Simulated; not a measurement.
# SiNF (singlet): wave-function methods side by side, cc-pVDZ

Aim: climb from Hartree-Fock through coupled cluster and multireference methods for SiNF (singlet) at one geometry and basis, and see what each rung misses.

Method: cc-pVDZ, core rule «outside noble gas», up to 7 orbitals frozen; program: unnamed code, Gaussian basis.

Plan: UHF; CCSD(T) on RHF; CCSD(T) on UHF; BCCD(T) on RHF; CISD; CCSDT(Q) on RHF; CCSDT(Q) on UHF; CASSCF and MRCISD+Q, 14 electrons in 11 orbitals; CASSCF and NEVPT2, 14 electrons in 11 orbitals.

33 further runs of the same task are left out: 5 for a known fault of the program, 13 that didn't finish, 15 set aside as unsound or not needed.

### Step 1. The geometry

The geometry is a PBE0/def2-TZVP stationary point (not a proven minimum) of the parent state, kept for this charge and spin.

3 atoms, charge 0, spin multiplicity 1.

Atoms are counted from 1 here; the program's logs count them from 0.

Bond lengths: F1–Si3 1.593 Å, N2–Si3 1.670 Å. Angles: F1–Si3–N2 114.3°.

In the tables R marks a restricted determinant and U an unrestricted one; 'valence' is the active space of 14 electrons in 11 orbitals; energies count from the table's Hartree-Fock row.

### Step 2. UHF

in.yaml reads:

```yaml
crystal:
  periodic: [false, false, false]
  atoms:
    - {symbol: F, position_ang: [0.000000, 0.363379, 1.250957]}
    - {symbol: N, position_ang: [0.000000, 0.458595, -1.488424]}
    - {symbol: Si, position_ang: [0.000000, -0.474516, -0.103907]}
basis:
  gaussian: {orbitals: cc-pVDZ}
magnetization: {spin_polarized: true, initial_magnetization: 0}
hamiltonian: {xc: hf}
output: {orbitals: {seedname: orbitals}}
```

The run is started by

```sh
$ dft run in.yaml --threads 1 --pin off --events-out ev --progress --plain --max-ram 2393MiB
```

Standard output:

```text
Functional definition: HF
  name "HF"
  cite "Fock, Z. Phys. 61, 126 (1930) doi:10.1007/BF01340294"
  parent pbe
  exchange = exact_x
  correlation = 0
450 factors; integrals over basis functions are off by at most 6.4e-4 eV
mean field evaluation 1: about -12038.9189 eV, gradient 3.3e1 eV
mean field evaluation 2: about -12038.9705 eV, gradient 3.3e1 eV
mean field evaluation 4: about -12045.4723 eV, gradient 5.1e0 eV
mean field evaluation 8: about -12046.4822 eV, gradient 1.1e0 eV
mean field evaluation 16: about -12046.6489 eV, gradient 1.6e-4 eV
mean field evaluation 32: about -12047.4678 eV, gradient 1.7e0 eV
mean field evaluation 64: about -12038.9189 eV, gradient 3.3e1 eV
mean field evaluation 96: about -12047.4392 eV, gradient 8.5e-1 eV
mean field evaluation 128: about -12047.0724 eV, gradient 2.0e0 eV
mean field evaluation 160: about -12047.6025 eV, gradient 2.3e-1 eV
mean field evaluation 192: about -12044.5277 eV, gradient 2.2e1 eV
mean field evaluation 224: about -12047.5503 eV, gradient 6.7e-1 eV
mean field evaluation 256: about -12046.6346 eV, gradient 7.1e-1 eV
mean field evaluation 288: about -12043.2146 eV, gradient 9.5e0 eV
mean field evaluation 320: about -12041.1676 eV, gradient 3.4e0 eV
mean field evaluation 352: about -12045.9413 eV, gradient 2.3e0 eV
mean field evaluation 384: about -12036.3106 eV, gradient 1.3e1 eV
mean field -12047.86761860 eV, -442.7509686456 hartree, gradient 1.3e-5 eV, S^2 1.224895; 9 other end points of the search recorded, 0 dependent functions left out
reference -12047.86761860 eV, -442.7509686456 hartree; 15, 15 occupied and 31, 31 virtual orbitals, 450 factors
Total energy: -12047.86761860 eV, -442.7509686456 hartree
```

Wall time 2.4 s (1 thread of Arm Neoverse V1, shared host).

From the report: ⟨S²⟩ of the determinant 1.225 (pure singlet: 0.00). The determinant is far from a pure spin state, so its energy mixes those of several spin states (harmless only where they are near-degenerate, as at dissociation).

The unrestricted solution breaks the spin symmetry, so the restricted determinant is unstable here.

### Step 3. CCSD(T) on RHF

in.yaml, as its differences from that of step 2:

```diff
@@ -8,4 +8,3 @@
   gaussian: {orbitals: cc-pVDZ}
-magnetization: {spin_polarized: true, initial_magnetization: 0}
-hamiltonian: {xc: hf}
-output: {orbitals: {seedname: orbitals}}
+magnetization: {spin_polarized: false}
+correlation: {method: ccsd_t, electrons: outside_noble_gas}
```

Launched as before.

Standard output (excerpt; [...] marks lines left out):

```text
Functional definition: HF
  name "HF"
  cite "Fock, Z. Phys. 61, 126 (1930) doi:10.1007/BF01340294"
  parent pbe
[...]
450 factors; integrals over basis functions are off by at most 6.4e-4 eV
[...]
mean field -12046.64894543 eV, -442.7061832328 hartree, gradient 2.4e-6 eV, S^2 0.000000; 8 other end points of the search recorded, 0 dependent functions left out; unrestricted orbitals would lower it
determinant -12046.64894543 eV, -442.7061832328 hartree, with singles and doubles -12058.71396829 eV, -443.1495646446 hartree
determinant -12044.89468100 eV, -442.6417152040 hartree, with singles and doubles -12056.03426926 eV, -443.0510875216 hartree
[...]
unrestricted determinant -12047.86761860 eV, -442.7509686455 hartree, S^2 1.2249
7 core orbitals not correlated: weight in the atoms' cores, before any rotation towards them, 1.000 or more for the frozen orbitals, at most 0.000 for the correlated occupied ones
reference -12046.64894543 eV, -442.7061832328 hartree; 8, 8 occupied and 31, 31 virtual orbitals, 450 factors
second order -10.84086861 eV of doubles, -0.00000000 eV of singles
cycle   1  -12.07200463 eV  change   -7.0e-3 eV  update   1.6e-2
[...]
cycle  13  -12.11314379 eV  change    3.0e-7 eV  update   1.0e-5
perturbative correction -0.64129446 eV, -0.0235671366 hartree
Total energy: -12059.40338368 eV, -443.1749001931 hartree
```

Wall time 3.8 s (1 thread of Arm Neoverse V1, shared host).

From the report: correlation -12.7544 eV; T1 0.098; largest double amplitude 0.20.

### Step 4. CCSD(T) on UHF

in.yaml, as its differences from that of step 3:

```diff
@@ -8,3 +8,3 @@
   gaussian: {orbitals: cc-pVDZ}
-magnetization: {spin_polarized: false}
+magnetization: {spin_polarized: true, initial_magnetization: 0}
 correlation: {method: ccsd_t, electrons: outside_noble_gas}
```

Launched as before.

Standard output (excerpt; [...] marks lines left out):

```text
Functional definition: HF
  name "HF"
  cite "Fock, Z. Phys. 61, 126 (1930) doi:10.1007/BF01340294"
  parent pbe
[...]
450 factors; integrals over basis functions are off by at most 6.4e-4 eV
[...]
mean field -12047.86761860 eV, -442.7509686456 hartree, gradient 4.4e-6 eV, S^2 1.224895; 22 other end points of the search recorded, 0 dependent functions left out
determinant -12047.86761860 eV, -442.7509686456 hartree, with singles and doubles -12058.63945978 eV, -443.1468265077 hartree
determinant -12047.86480989 eV, -442.7508654275 hartree, with singles and doubles -12058.82223621 eV, -443.1535434175 hartree
determinant -12047.58978245 eV, -442.7407583554 hartree, with singles and doubles -12058.86408850 eV, -443.1550814607 hartree
determinant -12047.51181139 eV, -442.7378929719 hartree, with singles and doubles -12058.27407115 eV, -443.1333987230 hartree
determinant -12046.59497230 eV, -442.7041997568 hartree, with singles and doubles -12057.17255150 eV, -443.0929186226 hartree
determinant -12047.86761860 eV, -442.7509686456 hartree, with singles and doubles -12058.77881979 eV, -443.1519478933 hartree
determinant -12047.86480989 eV, -442.7508654275 hartree, with singles and doubles -12058.87788606 eV, -443.1555885117 hartree
determinant -12047.58978245 eV, -442.7407583554 hartree, with singles and doubles -12058.90822943 eV, -443.1567036099 hartree
7 core orbitals not correlated: weight in the atoms' cores, before any rotation towards them, 1.000 or more for the frozen orbitals, at most 0.000 for the correlated occupied ones
reference -12047.58978245 eV, -442.7407583554 hartree; 8, 8 occupied and 31, 31 virtual orbitals, 450 factors
second order -10.57916658 eV of doubles, -0.00000000 eV of singles
cycle   1  -11.31844662 eV  change    3.6e-7 eV  update   1.2e-5
cycle   2  -11.31844373 eV  change    2.9e-6 eV  update   6.4e-6
perturbative correction -0.39458180 eV, -0.0145006137 hartree
Total energy: -12059.30280798 eV, -443.1712041042 hartree
```

It took 21 s on 1 thread of Arm Neoverse V1, shared host.

From the report: ⟨S²⟩ of the determinant 0.973 (pure singlet: 0.00); correlation -11.7130 eV; T1 0.054; largest double amplitude 0.08. The determinant is far from a pure spin state, so its energy mixes those of several spin states (harmless only where they are near-degenerate, as at dissociation).

### Step 5. BCCD(T) on RHF

in.yaml, as its differences from that of step 4:

```diff
@@ -8,3 +8,3 @@
   gaussian: {orbitals: cc-pVDZ}
-magnetization: {spin_polarized: true, initial_magnetization: 0}
-correlation: {method: ccsd_t, electrons: outside_noble_gas}
+magnetization: {spin_polarized: false}
+correlation: {method: bccd_t, electrons: outside_noble_gas}
```

Same command.

Standard output (excerpt; [...] marks lines left out):

```text
Functional definition: HF
  name "HF"
  cite "Fock, Z. Phys. 61, 126 (1930) doi:10.1007/BF01340294"
  parent pbe
[...]
450 factors; integrals over basis functions are off by at most 6.4e-4 eV
[...]
mean field -12046.64894543 eV, -442.7061832328 hartree, gradient 2.4e-6 eV, S^2 0.000000; 8 other end points of the search recorded, 0 dependent functions left out; unrestricted orbitals would lower it
determinant -12046.64894543 eV, -442.7061832328 hartree, with singles and doubles -12058.71396829 eV, -443.1495646446 hartree
determinant -12044.89468100 eV, -442.6417152040 hartree, with singles and doubles -12056.03426926 eV, -443.0510875216 hartree
[...]
unrestricted determinant -12047.86761860 eV, -442.7509686455 hartree, S^2 1.2249
7 core orbitals not correlated: weight in the atoms' cores, before any rotation towards them, 1.000 or more for the frozen orbitals, at most 0.000 for the correlated occupied ones
reference -12046.64894543 eV, -442.7061832328 hartree; 8, 8 occupied and 31, 31 virtual orbitals, 450 factors
second order -10.84086861 eV of doubles, -0.00000000 eV of singles
cycle   1  -11.76798866 eV  change    3.0e-1 eV  update   1.1e-1
[...]
cycle  17  -11.95347377 eV  change    6.0e-6 eV  update   9.4e-6
perturbative correction -0.70535059 eV, -0.0259211562 hartree
WARN: the results are in doubt because among natural orbitals full CI differs from the method by -0.105 eV
Total energy: -12059.30776979 eV, -443.1713864476 hartree
In doubt: among natural orbitals full CI differs from the method by -0.105 eV
```

Wall time 4 s (1 thread of Arm Neoverse V1, shared host).

From the report: correlation -12.6588 eV; largest double amplitude 0.21. Mind the lines of doubt at the end of the log.

### Step 6. CISD

in.yaml, as its differences from that of step 5:

```diff
@@ -8,3 +8,2 @@
   gaussian: {orbitals: cc-pVDZ}
-magnetization: {spin_polarized: false}
-correlation: {method: bccd_t, electrons: outside_noble_gas}
+correlation: {active_space: {ras: {orbitals: [8, 0, 31], electrons: 16, max_holes: 2, max_particles: 2}, fixed_orbitals: true}}
```

The command is unchanged.

Standard output:

```text
Functional definition: HF
  name "HF"
  cite "Fock, Z. Phys. 61, 126 (1930) doi:10.1007/BF01340294"
  parent pbe
  exchange = exact_x
  correlation = 0
450 factors; integrals over basis functions are off by at most 6.4e-4 eV
mean field evaluation 1: about -12038.9865 eV, gradient 4.6e1 eV
mean field evaluation 2: about -12038.9922 eV, gradient 4.6e1 eV
mean field evaluation 4: about -12045.4785 eV, gradient 7.2e0 eV
mean field evaluation 8: about -12046.4902 eV, gradient 1.6e0 eV
mean field evaluation 16: about -12046.6489 eV, gradient 2.3e-6 eV
mean field evaluation 32: about -12044.8947 eV, gradient 1.0e-6 eV
mean field -12046.64894543 eV, -442.7061832328 hartree, gradient 2.4e-6 eV, S^2 0.000000; 8 other end points of the search recorded, 0 dependent functions left out
reference -12046.64894543 eV, -442.7061832328 hartree; 15, 15 occupied and 31, 31 virtual orbitals, 450 factors
state -12057.07211917 eV, -443.0892278023 hartree
Total energy: -12057.07211917 eV, -443.0892278023 hartree
```

It took 2 s on 1 thread of Arm Neoverse V1, shared host.

From the report: 45,213 determinants.

[end of part 1 of 2]
